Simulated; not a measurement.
**SiH3O (doublet): inputs that go wrong at a displaced geometry (v1)**

3 inputs are run for SiH3O (doublet) as typed; the log has to tell whether the result can be used and what must change.

Program: an electronic-structure code, Gaussian basis. Level of theory: the settings change from run to run. These are calculated values, not measurements.

26 further runs of the same task are left out: 1 for a known fault of the program, 8 that didn't finish, 17 set aside as unsound or not needed.

### 1 What is computed

The geometry is a PBE0/def2-TZVP stationary point (not a proven minimum) with its atoms shifted at random (size 0.040 Å).

5 atoms, charge 0, spin multiplicity 2.

Atoms are counted from 1 here; the program's logs count them from 0.

Bond lengths: Si1–O2 1.662 Å, Si1–H3 1.469 Å, Si1–H4 1.441 Å, O2–H5 1.011 Å. Angles: O2–Si1–H3 108.7°, O2–Si1–H4 106.0°, H3–Si1–H4 111.1°, Si1–O2–H5 119.8°.

### 2 Try 1

in.yaml

```yaml
crystal:
  periodic: [false, false, false]
  atoms:
    - {symbol: Si, position_ang: [-0.084061, -0.027223, 0.586202]}
    - {symbol: O, position_ang: [0.090220, 0.088562, -1.062721]}
    - {symbol: H, position_ang: [0.692186, -1.179873, 1.061681]}
    - {symbol: H, position_ang: [0.432893, 1.203992, 1.127999]}
    - {symbol: H, position_ang: [-0.214871, -0.671347, -1.654814]}
basis:
  gaussian: {orbitals: cc-pVDZ}
magnetization: {spin_polarized: false, initial_magnetization: 1}
correlation: {method: fic_mrcisd_q, electrons: all, active_space: {window: {electrons: 3, orbitals: 3}, states: [{multiplicity: 2, weights: [1, 1, 1, 1, 1, 1, 1, 1, 1, 1, 1, 1, 1, 1, 1, 1, 1, 1, 1, 1, 1, 1, 1, 1, 1, 1, 1, 1, 1, 1]}]}}
accuracy: high
```

Command:

```
$ dft run in.yaml --threads 1 --pin off --events-out ev --progress --plain --max-ram 2393MiB
```

What it wrote:

```text
Functional definition: HF
  name "HF"
  cite "Fock, Z. Phys. 61, 126 (1930) doi:10.1007/BF01340294"
  parent pbe
  exchange = exact_x
  correlation = 0
1020 factors; integrals over basis functions are off by at most 3.0e-9 eV
mean field evaluation 1: about -9944.2305 eV, gradient 3.0e1 eV
mean field evaluation 2: about -9944.2620 eV, gradient 3.0e1 eV
mean field evaluation 4: about -9946.3864 eV, gradient 2.5e0 eV
mean field evaluation 8: about -9946.4270 eV, gradient 1.1e-1 eV
mean field evaluation 16: about -9946.4271 eV, gradient 1.4e-8 eV
mean field -9946.42713536 eV, -365.5244552941 hartree, gradient 1.4e-8 eV, S^2 0.750000; 0 other end points of the search recorded, 0 dependent functions left out
reference -9946.42713536 eV, -365.5244552941 hartree; 13, 12 occupied and 34, 35 virtual orbitals, 1020 factors
Error: 30 states are sought, and the space of determinants holds 8 states of this symmetry and spin
```

Wall time 0.78 s (1 thread of Arm Neoverse V1, shared host).

What is wrong: The run stopped with an error. The list of states asked for (weights, spin or count) can't be met. To mend it, mend what the message names.

### 3 Try 2

in.yaml

```yaml
crystal:
  periodic: [false, false, false]
  atoms:
    - {symbol: Si, position_ang: [-0.158850, -0.051443, 1.107746]}
    - {symbol: O, position_ang: [0.170489, 0.167356, -2.008224]}
    - {symbol: H, position_ang: [1.308024, -2.229606, 2.006259]}
    - {symbol: H, position_ang: [0.818038, 2.275184, 2.131580]}
    - {symbol: H, position_ang: [-0.406042, -1.268644, -3.127102]}
basis:
  gaussian: {orbitals: "6-31G*"}
magnetization: {spin_polarized: false, initial_magnetization: 1}
correlation: {method: mp2, electrons: outside_noble_gas}
scf: {lower_state_search: off}
```

Same command.

What it wrote (excerpt; [...] marks lines left out):

```text
Functional definition: HF
  name "HF"
  cite "Fock, Z. Phys. 61, 126 (1930) doi:10.1007/BF01340294"
  parent pbe
[...]
388 factors; integrals over basis functions are off by at most 2.8e-4 eV
[...]
mean field -9928.85883990 eV, -364.8788323441 hartree, gradient 1.9e-6 eV, S^2 0.750000; 0 other end points of the search recorded, 0 dependent functions left out
6 core orbitals not correlated: weight in the atoms' cores, before any rotation towards them, 1.000 or more for the frozen orbitals, at most 0.000 for the correlated occupied ones
reference -9928.85883990 eV, -364.8788323441 hartree; 7, 6 occupied and 27, 28 virtual orbitals, 388 factors
second order -8.54976304 eV of doubles, -0.00420711 eV of singles
Total energy: -9937.41281004 eV, -365.1931849488 hartree
Checks for a lower state left out: stability, starts, cluster_reference, orbital_swaps, neighbouring_geometries, increment
```

It took 0.24 s on 1 thread of Arm Neoverse V1, shared host.

Diagnosis: The run converged, which proves nothing about the input. The coordinates are scaled by the bohr-ångström factor. The shortest distance is 1.91 Å, against 1.01 Å in the geometry of step 1. Its energy belongs to another geometry. To mend it, restore the coordinates in ångström.

### 4 Try 3

in.yaml

```yaml
crystal:
  periodic: [false, false, false]
  atoms:
    - {symbol: Si, position_ang: [-0.084061, -0.027223, 0.586202]}
    - {symbol: O, position_ang: [0.090220, 0.088562, -1.062721]}
    - {symbol: H, position_ang: [0.692186, -1.179873, 1.061681]}
    - {symbol: H, position_ang: [0.432893, 1.203992, 1.127999]}
    - {symbol: H, position_ang: [-0.214871, -0.671347, -1.654814]}
basis:
  gaussian: {orbitals: STO-3G}
magnetization: {spin_polarized: false, initial_magnetization: 1}
hamiltonian: {xc: pbe0}
correlation: {method: sc_nevpt2, electrons: all, active_space: {window: {electrons: 3, orbitals: 3}}}
scf: {lower_state_search: light}
```

The command is unchanged.

What it wrote:

```text
Error: invalid value for `correlation.active_space`: it starts from restricted Hartree–Fock orbitals; set hamiltonian.xc: hf without magnetization.spin_polarized
```

Run time: 0.03 s. Hardware: 1 thread of Arm Neoverse V1, shared host.

Diagnosis: The run was refused. An active space is asked on a functional's orbitals. To mend it, start from Hartree-Fock.

### 5 How the runs ended

| try | level | ended | cause | time |
| --- | --- | --- | --- | --- |
| 1 | MRCISD+Q(3,3)/cc-pVDZ | stopped by an error | the list of states asked for (weights, spin or count) can't be met | 0.78 s |
| 2 | MP2 on ROHF/6-31G* | converged | the coordinates are scaled by the bohr-ångström factor | 0.24 s |
| 3 | NEVPT2(3,3)/STO-3G | refused | an active space is asked on a functional's orbitals | 0.03 s |

1 stopped by an error, 1 converged, 1 refused. The input that converges on a wrong geometry or spin is the dangerous one: no error points at it, so geometry and ⟨S²⟩ have to be checked.
